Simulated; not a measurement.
# CHAl (triplet): one geometry, many settings at scale of all distances = 0.895

What do other methods and options give for CHAl (triplet) at this geometry, and how long do they take?

The runs use an electronic-structure code, Gaussian basis; the settings change from run to run.

17 further runs of the same task are left out: 17 that didn't finish.

### 1 What is computed

The geometry derives from a PBE0/def2-TZVP stationary point (not a proven minimum). All distances are scaled together.

3 atoms, charge 0, spin multiplicity 3.

Atoms are counted from 1 here; the program's logs count them from 0.

Bond lengths: Al1–C2 1.715 Å, Al1–H3 1.433 Å. Angles: C2–Al1–H3 180.0°.

### 2 CASSCF(6,6)/STO-3G

Contents of in.yaml:

```yaml
crystal:
  periodic: [false, false, false]
  atoms:
    - {symbol: Al, position_ang: [0.000000, 0.000000, 0.094064]}
    - {symbol: C, position_ang: [0.000000, 0.000000, -1.620934]}
    - {symbol: H, position_ang: [0.000000, 0.000000, 1.526870]}
basis:
  gaussian: {orbitals: STO-3G}
magnetization: {spin_polarized: false, initial_magnetization: 2}
correlation: {active_space: {window: {electrons: 6, orbitals: 6}}}
output: {forces: true}
```

Command:

```console
$ dft run in.yaml --threads 1 --pin off --events-out ev --progress --plain --max-ram 2393MiB
```

Output:

```text
Functional definition: HF
  name "HF"
  cite "Fock, Z. Phys. 61, 126 (1930) doi:10.1007/BF01340294"
  parent pbe
  exchange = exact_x
  correlation = 0
169 factors; integrals over basis functions are off by at most 3.0e-5 eV
mean field evaluation 1: about -7529.1821 eV, gradient 1.6e1 eV
mean field evaluation 2: about -7529.1871 eV, gradient 1.6e1 eV
mean field evaluation 4: about -7530.1530 eV, gradient 2.6e0 eV
mean field evaluation 8: about -7530.1860 eV, gradient 8.1e-3 eV
mean field evaluation 16: about -7530.1799 eV, gradient 6.2e-1 eV
mean field evaluation 32: about -7529.2509 eV, gradient 2.0e-5 eV
mean field -7530.18595815 eV, -276.7292298185 hartree, gradient 7.7e-6 eV, S^2 2.000000; 5 other end points of the search recorded, 0 dependent functions left out
reference -7530.18595815 eV, -276.7292298185 hartree; 11, 9 occupied and 4, 6 virtual orbitals, 169 factors
state -7531.34152046 eV, -276.7716959501 hartree
the calculation of the forces begins
Total energy: -7531.34152046 eV, -276.7716959501 hartree
Atom 0 at     0.000000     0.000000     0.094064 Å, force     0.000000     0.000000    -1.240320 eV/Å
Atom 1 at     0.000000     0.000000    -1.620934 Å, force    -0.000000    -0.000000     0.350391 eV/Å
Atom 2 at     0.000000     0.000000     1.526870 Å, force    -0.000000    -0.000000     0.889929 eV/Å
Dipole moment:    -0.000000    -0.000000     0.271672 e Å
```

Wall time 4.3 s (1 thread of Intel Xeon at 2.50GHz, shared host).

From the report: 400 determinants; active occupations 1.97, 1.82, 1.00, 1.00, 0.17, 0.03.

### 3 CISDT/6-31G

Contents of in.yaml:

```yaml
crystal:
  periodic: [false, false, false]
  atoms:
    - {symbol: Al, position_ang: [0.000000, 0.000000, 0.094064]}
    - {symbol: C, position_ang: [0.000000, 0.000000, -1.620934]}
    - {symbol: H, position_ang: [0.000000, 0.000000, 1.526870]}
basis:
  gaussian: {orbitals: 6-31G}
magnetization: {spin_polarized: false, initial_magnetization: 2}
correlation: {active_space: {ras: {orbitals: [3, 2, 13], electrons: 8, max_holes: 3, max_particles: 3}, fixed_orbitals: true}}
scf: {lower_state_search: off}
```

Same command.

Output:

```text
Functional definition: HF
  name "HF"
  cite "Fock, Z. Phys. 61, 126 (1930) doi:10.1007/BF01340294"
  parent pbe
  exchange = exact_x
  correlation = 0
these checks for a lower state are left out or cut short: stability, starts, cluster_reference, orbital_swaps, neighbouring_geometries, increment
297 factors; integrals over basis functions are off by at most 1.1e-4 eV
mean field evaluation 1: about -7620.7819 eV, gradient 1.3e1 eV
mean field evaluation 2: about -7620.7846 eV, gradient 1.3e1 eV
mean field evaluation 4: about -7621.4725 eV, gradient 2.6e0 eV
mean field evaluation 8: about -7621.5052 eV, gradient 1.3e-3 eV
mean field -7621.50519001 eV, -280.0851496913 hartree, gradient 3.9e-6 eV, S^2 2.000000; 0 other end points of the search recorded, 0 dependent functions left out
reference -7621.50519001 eV, -280.0851496913 hartree; 11, 9 occupied and 13, 15 virtual orbitals, 297 factors
state -7624.94340077 eV, -280.2115016061 hartree
Total energy: -7624.94340077 eV, -280.2115016061 hartree
Checks for a lower state left out: stability, starts, cluster_reference, orbital_swaps, neighbouring_geometries, increment
```

Run time: 4.4 s. Hardware: 1 thread of Intel Xeon at 2.50GHz, shared host.

From the report: 45,820 determinants.

### 4 CISDT/6-31G

in.yaml: that of step 3 with these lines changed.

```diff
@@ -10,2 +10,2 @@
 correlation: {active_space: {ras: {orbitals: [3, 2, 13], electrons: 8, max_holes: 3, max_particles: 3}, fixed_orbitals: true}}
-scf: {lower_state_search: off}
+output: {forces: true}
```

Same command.

Output:

```text
Functional definition: HF
  name "HF"
  cite "Fock, Z. Phys. 61, 126 (1930) doi:10.1007/BF01340294"
  parent pbe
  exchange = exact_x
  correlation = 0
297 factors; integrals over basis functions are off by at most 1.1e-4 eV
mean field evaluation 1: about -7620.7819 eV, gradient 1.3e1 eV
mean field evaluation 2: about -7620.7846 eV, gradient 1.3e1 eV
mean field evaluation 4: about -7621.4725 eV, gradient 2.6e0 eV
mean field evaluation 8: about -7621.5052 eV, gradient 1.3e-3 eV
mean field evaluation 16: about -7621.7059 eV, gradient 4.7e-5 eV
mean field evaluation 32: about -7621.7059 eV, gradient 1.9e-4 eV
mean field -7621.70588770 eV, -280.0925251953 hartree, gradient 4.5e-6 eV, S^2 2.000000; 7 other end points of the search recorded, 0 dependent functions left out
reference -7621.70588770 eV, -280.0925251953 hartree; 11, 9 occupied and 13, 15 virtual orbitals, 297 factors
state -7624.96441862 eV, -280.2122739976 hartree
the calculation of the forces begins
Total energy: -7624.96441862 eV, -280.2122739976 hartree
Atom 0 at     0.000000     0.000000     0.094064 Å, force     0.000000    -0.000000     0.393820 eV/Å
Atom 1 at     0.000000     0.000000    -1.620934 Å, force     0.000000     0.000000    -3.235939 eV/Å
Atom 2 at     0.000000     0.000000     1.526870 Å, force     0.000000    -0.000000     2.842119 eV/Å
Dipole moment:     0.000000     0.000000     0.395768 e Å
```

It took 7.5 s on 1 thread of Intel Xeon at 2.50GHz, shared host.

From the report: 46,020 determinants.

### 5 HF/6-31G

Contents of in.yaml:

```yaml
crystal:
  periodic: [false, false, false]
  atoms:
    - {symbol: Al, position_ang: [0.000000, 0.000000, 0.094064]}
    - {symbol: C, position_ang: [0.000000, 0.000000, -1.620934]}
    - {symbol: H, position_ang: [0.000000, 0.000000, 1.526870]}
basis:
  gaussian: {orbitals: 6-31G, point_charges: [{charge: -0.50, position_ang: [4.534, -0.683, 0.069]}]}
magnetization: {spin_polarized: false, initial_magnetization: 2}
hamiltonian: {xc: hf, pseudopotentials: {relativity: none}}
scf: {lower_state_search: full}
output: {forces: true, orbitals: {seedname: orbitals}}
```

Launched as before.

Output:

```text
Functional definition: HF
  name "HF"
  cite "Fock, Z. Phys. 61, 126 (1930) doi:10.1007/BF01340294"
  parent pbe
  exchange = exact_x
  correlation = 0
297 factors; integrals over basis functions are off by at most 1.1e-4 eV
mean field evaluation 1: about -7620.8816 eV, gradient 1.3e1 eV
mean field evaluation 2: about -7620.8842 eV, gradient 1.3e1 eV
mean field evaluation 4: about -7621.5969 eV, gradient 2.6e0 eV
mean field evaluation 8: about -7621.6294 eV, gradient 1.1e-3 eV
mean field evaluation 16: about -7621.6294 eV, gradient 4.5e-8 eV
mean field evaluation 32: about -7621.8187 eV, gradient 1.1e-6 eV
mean field evaluation 64: about -7621.7251 eV, gradient 7.4e-1 eV
mean field evaluation 96: about -7621.6674 eV, gradient 1.4e0 eV
mean field evaluation 128: about -7621.7780 eV, gradient 6.1e-1 eV
mean field evaluation 160: about -7621.7852 eV, gradient 1.2e-1 eV
mean field evaluation 192: about -7620.8414 eV, gradient 1.2e1 eV
mean field evaluation 224: about -7621.7309 eV, gradient 5.2e-2 eV
mean field evaluation 256: about -7619.8609 eV, gradient 1.5e1 eV
mean field evaluation 288: about -7591.8310 eV, gradient 7.2e1 eV
mean field evaluation 320: about -7597.4518 eV, gradient 4.0e1 eV
mean field evaluation 352: about -7621.2823 eV, gradient 6.0e0 eV
mean field -7621.81867473 eV, -280.0966700422 hartree, gradient 3.3e-6 eV, S^2 2.000000; 12 other end points of the search recorded, 0 dependent functions left out
the calculation of the forces begins
reference -7621.81867473 eV, -280.0966700422 hartree; 11, 9 occupied and 13, 15 virtual orbitals, 297 factors
Total energy: -7621.81867473 eV, -280.0966700422 hartree
Atom 0 at     0.000000     0.000000     0.094064 Å, force     0.356760    -0.053742    -0.831485 eV/Å
Atom 1 at     0.000000     0.000000    -1.620934 Å, force    -0.184445     0.027785    -1.781833 eV/Å
Atom 2 at     0.000000     0.000000     1.526870 Å, force    -0.098321     0.014811     2.574213 eV/Å
Dipole moment:     0.052216    -0.007866     0.615164 e Å
```

It took 6 s on 1 thread of Intel Xeon at 2.50GHz, shared host.

### 6 HF/def2-mTZVP

Contents of in.yaml:

```yaml
crystal:
  periodic: [false, false, false]
  atoms:
    - {symbol: Al, position_ang: [0.000000, 0.000000, 0.094064]}
    - {symbol: C, position_ang: [0.000000, 0.000000, -1.620934]}
    - {symbol: H, position_ang: [0.000000, 0.000000, 1.526870]}
basis:
  gaussian: {orbitals: def2-mTZVP}
magnetization: {spin_polarized: false, initial_magnetization: 2}
hamiltonian: {xc: hf, pseudopotentials: {relativity: none}}
output: {forces: true, orbitals: {seedname: orbitals}}
```

Launched as before.

Output:

```text
Functional definition: HF
  name "HF"
  cite "Fock, Z. Phys. 61, 126 (1930) doi:10.1007/BF01340294"
  parent pbe
  exchange = exact_x
  correlation = 0
402 factors; integrals over basis functions are off by at most 1.1e-3 eV
mean field evaluation 1: about -7622.1747 eV, gradient 1.6e1 eV
mean field evaluation 2: about -7622.2280 eV, gradient 1.6e1 eV
mean field evaluation 4: about -7623.2554 eV, gradient 3.5e0 eV
mean field evaluation 8: about -7623.3065 eV, gradient 1.4e-1 eV
mean field evaluation 16: about -7573.0776 eV, gradient 1.4e2 eV
mean field evaluation 32: about -7623.2267 eV, gradient 1.2e-1 eV
mean field evaluation 64: about -7623.2497 eV, gradient 1.2e-2 eV
mean field -7623.30690147 eV, -280.1513613660 hartree, gradient 1.2e-5 eV, S^2 2.000000; 1 other end points of the search recorded, 0 dependent functions left out
the calculation of the forces begins
reference -7623.30690147 eV, -280.1513613660 hartree; 11, 9 occupied and 33, 35 virtual orbitals, 402 factors
Total energy: -7623.30690147 eV, -280.1513613660 hartree
Atom 0 at     0.000000     0.000000     0.094064 Å, force     0.000000    -0.000000     2.085844 eV/Å
Atom 1 at     0.000000     0.000000    -1.620934 Å, force    -0.000000     0.000000    -4.902195 eV/Å
Atom 2 at     0.000000     0.000000     1.526870 Å, force    -0.000000     0.000000     2.816351 eV/Å
Dipole moment:     0.000000    -0.000000     1.063348 e Å
```

Run time: 3.3 s. Hardware: 1 thread of Intel Xeon at 2.50GHz, shared host.

### 7 CCSDT(Q) on UHF/6-31G

Contents of in.yaml:

```yaml
crystal:
  periodic: [false, false, false]
  atoms:
    - {symbol: Al, position_ang: [0.000000, 0.000000, 0.094064]}
    - {symbol: C, position_ang: [0.000000, 0.000000, -1.620934]}
    - {symbol: H, position_ang: [0.000000, 0.000000, 1.526870]}
basis:
  gaussian: {orbitals: 6-31G}
magnetization: {spin_polarized: true, initial_magnetization: 2}
correlation: {method: ccsdt_q, electrons: valence, diis_vectors: 1}
```

Same command.

Output:

```text
Functional definition: HF
  name "HF"
  cite "Fock, Z. Phys. 61, 126 (1930) doi:10.1007/BF01340294"
  parent pbe
  exchange = exact_x
  correlation = 0
500 factors; integrals over basis functions are off by at most 1.8e-7 eV
mean field evaluation 1: about -7620.5230 eV, gradient 1.1e1 eV
mean field evaluation 2: about -7620.5263 eV, gradient 1.1e1 eV
mean field evaluation 4: about -7621.5065 eV, gradient 1.2e0 eV
mean field evaluation 8: about -7621.5476 eV, gradient 2.7e-2 eV
mean field evaluation 16: about -7621.5531 eV, gradient 4.7e-1 eV
mean field evaluation 32: about -7621.1102 eV, gradient 4.7e0 eV
mean field evaluation 64: about -7621.5475 eV, gradient 3.1e-2 eV
mean field evaluation 96: about -7618.3365 eV, gradient 6.7e-2 eV
mean field evaluation 128: about -7619.1011 eV, gradient 3.5e-1 eV
mean field evaluation 160: about -7622.3500 eV, gradient 6.0e-1 eV
mean field evaluation 192: about -7622.3555 eV, gradient 1.8e-6 eV
mean field evaluation 224: about -7619.5542 eV, gradient 9.9e0 eV
mean field evaluation 256: about -7621.6009 eV, gradient 1.2e0 eV
mean field evaluation 288: about -7621.5521 eV, gradient 1.1e-1 eV
mean field evaluation 320: about -7621.4183 eV, gradient 2.4e0 eV
mean field evaluation 352: about -7617.1225 eV, gradient 4.7e0 eV
mean field evaluation 384: about -7621.5473 eV, gradient 1.1e-1 eV
mean field evaluation 416: about -7617.2322 eV, gradient 2.7e0 eV
mean field evaluation 448: about -7621.7463 eV, gradient 2.7e0 eV
mean field evaluation 480: about -7619.0830 eV, gradient 3.6e-3 eV
mean field evaluation 512: about -7620.4404 eV, gradient 3.6e0 eV
mean field evaluation 544: about -7618.1444 eV, gradient 8.9e-4 eV
mean field evaluation 576: about -7617.7635 eV, gradient 4.3e0 eV
mean field evaluation 608: about -7622.3541 eV, gradient 4.9e-2 eV
mean field evaluation 640: about -7617.1143 eV, gradient 5.5e-2 eV
mean field evaluation 672: about -7619.0830 eV, gradient 1.5e-4 eV
mean field evaluation 704: about -7616.6403 eV, gradient 1.4e-3 eV
mean field evaluation 736: about -7619.3706 eV, gradient 7.1e0 eV
mean field evaluation 768: about -7610.2265 eV, gradient 1.1e1 eV
mean field evaluation 800: about -7621.5127 eV, gradient 1.1e0 eV
mean field evaluation 832: about -7621.7085 eV, gradient 7.3e-1 eV
mean field evaluation 864: about -7621.5476 eV, gradient 1.6e-4 eV
mean field -7622.35546288 eV, -280.1163966428 hartree, gradient 1.7e-6 eV, S^2 2.551675; 20 other end points of the search recorded, 0 dependent functions left out
determinant -7622.35546288 eV, -280.1163966428 hartree, with singles and doubles -7624.97645407 eV, -280.2127162923 hartree
determinant -7621.54758234 eV, -280.0867075804 hartree, with singles and doubles -7624.50383317 eV, -280.1953477948 hartree
determinant -7619.08295226 eV, -279.9961340955 hartree, with singles and doubles -7621.27893326 eV, -280.0768349089 hartree
determinant -7618.33665553 eV, -279.9687081966 hartree, with singles and doubles -7621.40390979 eV, -280.0814277118 hartree
determinant -7617.11447960 eV, -279.9237940598 hartree, with singles and doubles -7619.86968508 eV, -280.0250459934 hartree
determinant -7622.35546288 eV, -280.1163966428 hartree, with singles and doubles -7625.00354928 eV, -280.2137120228 hartree
determinant -7621.54758234 eV, -280.0867075804 hartree, with singles and doubles -7624.50478286 eV, -280.1953826951 hartree
6 core orbitals not correlated: weight in the atoms' cores, before any rotation towards them, 1.000 or more for the frozen orbitals, at most 0.000 for the correlated occupied ones
reference -7622.35546288 eV, -280.1163966428 hartree; 5, 3 occupied and 13, 15 virtual orbitals, 500 factors
second order -1.73637774 eV of doubles, -0.00000000 eV of singles
cycle   1  -2.08360855 eV  change   -3.5e-1 eV  update   8.3e-2
cycle   2  -2.42070633 eV  change   -3.4e-1 eV  update   5.5e-2
cycle   3  -2.54519323 eV  change   -1.2e-1 eV  update   4.0e-2
cycle   4  -2.65498139 eV  change   -1.1e-1 eV  update   2.6e-2
cycle   5  -2.68816771 eV  change   -3.3e-2 eV  update   1.8e-2
cycle   6  -2.70980756 eV  change   -2.2e-2 eV  update   1.2e-2
cycle   7  -2.71593698 eV  change   -6.1e-3 eV  update   1.0e-2
cycle   8  -2.72868441 eV  change   -1.3e-2 eV  update   8.3e-3
cycle   9  -2.73779592 eV  change   -9.1e-3 eV  update   6.9e-3
cycle  10  -2.74979475 eV  change   -1.2e-2 eV  update   5.3e-3
cycle  11  -2.75434650 eV  change   -4.6e-3 eV  update   4.0e-3
cycle  12  -2.75903424 eV  change   -4.7e-3 eV  update   3.1e-3
cycle  13  -2.76078485 eV  change   -1.8e-3 eV  update   2.6e-3
cycle  14  -2.76383199 eV  change   -3.0e-3 eV  update   2.1e-3
cycle  15  -2.76576861 eV  change   -1.9e-3 eV  update   1.8e-3
cycle  16  -2.76826721 eV  change   -2.5e-3 eV  update   1.4e-3
cycle  17  -2.76915491 eV  change   -8.9e-4 eV  update   1.1e-3
cycle  18  -2.77023158 eV  change   -1.1e-3 eV  update   8.4e-4
cycle  19  -2.77074579 eV  change   -5.1e-4 eV  update   7.1e-4
cycle  20  -2.77161973 eV  change   -8.7e-4 eV  update   5.9e-4
cycle  21  -2.77220183 eV  change   -5.8e-4 eV  update   4.9e-4
cycle  22  -2.77284002 eV  change   -6.4e-4 eV  update   3.8e-4
cycle  23  -2.77307777 eV  change   -2.4e-4 eV  update   3.0e-4
cycle  24  -2.77335985 eV  change   -2.8e-4 eV  update   2.5e-4
cycle  25  -2.77353832 eV  change   -1.8e-4 eV  update   2.1e-4
cycle  26  -2.77380273 eV  change   -2.6e-4 eV  update   1.8e-4
cycle  27  -2.77397259 eV  change   -1.7e-4 eV  update   1.5e-4
cycle  28  -2.77412560 eV  change   -1.5e-4 eV  update   1.2e-4
cycle  29  -2.77419395 eV  change   -6.8e-5 eV  update   9.6e-5
cycle  30  -2.77427655 eV  change   -8.3e-5 eV  update   8.1e-5
cycle  31  -2.77434640 eV  change   -7.0e-5 eV  update   7.0e-5
cycle  32  -2.77442953 eV  change   -8.3e-5 eV  update   5.9e-5
cycle  33  -2.77447799 eV  change   -4.8e-5 eV  update   4.8e-5
cycle  34  -2.77451642 eV  change   -3.8e-5 eV  update   3.9e-5
cycle  35  -2.77454152 eV  change   -2.5e-5 eV  update   3.4e-5
cycle  36  -2.77457252 eV  change   -3.1e-5 eV  update   2.9e-5
cycle  37  -2.77460112 eV  change   -2.9e-5 eV  update   2.5e-5
cycle  38  -2.77462609 eV  change   -2.5e-5 eV  update   2.0e-5
cycle  39  -2.77464007 eV  change   -1.4e-5 eV  update   1.7e-5
cycle  40  -2.77465217 eV  change   -1.2e-5 eV  update   1.4e-5
cycle  41  -2.77466334 eV  change   -1.1e-5 eV  update   1.2e-5
cycle  42  -2.77467633 eV  change   -1.3e-5 eV  update   1.1e-5
cycle  43  -2.77468631 eV  change   -1.0e-5 eV  update   8.9e-6
cycle  44  -2.77469330 eV  change   -7.0e-6 eV  update   7.4e-6
cycle  45  -2.77469801 eV  change   -4.7e-6 eV  update   6.2e-6
cycle  46  -2.77470294 eV  change   -4.9e-6 eV  update   5.4e-6
cycle  47  -2.77470816 eV  change   -5.2e-6 eV  update   4.7e-6
cycle  48  -2.77471295 eV  change   -4.8e-6 eV  update   3.9e-6
cycle  49  -2.77471587 eV  change   -2.9e-6 eV  update   3.2e-6
cycle  50  -2.77471805 eV  change   -2.2e-6 eV  update   2.7e-6
cycle  51  -2.77472004 eV  change   -2.0e-6 eV  update   2.4e-6
cycle  52  -2.77472237 eV  change   -2.3e-6 eV  update   2.0e-6
cycle  53  -2.77472443 eV  change   -2.1e-6 eV  update   1.7e-6
cycle  54  -2.77472581 eV  change   -1.4e-6 eV  update   1.4e-6
cycle  55  -2.77472674 eV  change   -9.3e-7 eV  update   1.2e-6
cycle  56  -2.77472761 eV  change   -8.7e-7 eV  update   1.0e-6
cycle  57  -2.77472859 eV  change   -9.8e-7 eV  update   8.9e-7
cycle  58  -2.77472946 eV  change   -8.8e-7 eV  update   7.6e-7
cycle  59  -2.77473013 eV  change   -6.7e-7 eV  update   6.2e-7
cycle  60  -2.77473054 eV  change   -4.1e-7 eV  update   5.2e-7
cycle  61  -2.77473086 eV  change   -3.2e-7 eV  update   4.5e-7
cycle  62  -2.77473127 eV  change   -4.0e-7 eV  update   3.9e-7
cycle  63  -2.77473169 eV  change   -4.2e-7 eV  update   3.4e-7
cycle  64  -2.77473199 eV  change   -3.0e-7 eV  update   2.8e-7
cycle  65  -2.77473220 eV  change   -2.1e-7 eV  update   2.2e-7
cycle  66  -2.77473230 eV  change   -1.0e-7 eV  update   1.9e-7
cycle  67  -2.77473241 eV  change   -1.1e-7 eV  update   1.7e-7
cycle  68  -2.77473260 eV  change   -1.9e-7 eV  update   1.4e-7
cycle  69  -2.77473272 eV  change   -1.2e-7 eV  update   1.2e-7
perturbative correction -0.01044634 eV, -0.0003838959 hartree
Total energy: -7625.14064194 eV, -280.2187500853 hartree
```

Wall time 36 s (1 thread of Intel Xeon at 2.50GHz, shared host).

From the report: ⟨S²⟩ of the determinant 2.552 (pure triplet: 2.00); correlation -2.7852 eV; T1 0.086; largest double amplitude 0.17. The determinant is far from a pure spin state, so its energy mixes those of several spin states (harmless only where they are near-degenerate, as at dissociation).

### 8 All runs side by side

Where basis and cores are those of an earlier FCI/6-31G run (-7625.1389 eV), and the state is the same kind, the miss against it is given.

```csv
level,correlated,functions,energy (eV),from FCI (meV),time
"CASSCF(6,6)/STO-3G",,15,-7531.3415,,4.3 s
CISDT/6-31G,outside noble gas,24,-7624.9434,195.5,4.4 s
CISDT/6-31G,outside noble gas,24,-7624.9644,174.5,7.5 s
HF/6-31G (beside a point charge),,24,-7621.8187,,6 s
HF/def2-mTZVP,,44,-7623.3069,,3.3 s
CCSDT(Q) on UHF/6-31G,valence,24,-7625.1406,-1.7,36 s
```

### 9 Results

| quantity | value |
| --- | --- |
| runs | 6 |
| quickest | HF/def2-mTZVP, 3.3 s |
| slowest | CCSDT(Q) on UHF/6-31G, 36 s |

What this shows: Total energies in different bases, with other cores or another treatment of relativity can't be set against each other. CCSDT(Q) on UHF/6-31G took 11 times as long as HF/def2-mTZVP; the jobs differ in more than the method. Among the correlated runs with a miss given, it spans -2 to +195 meV.
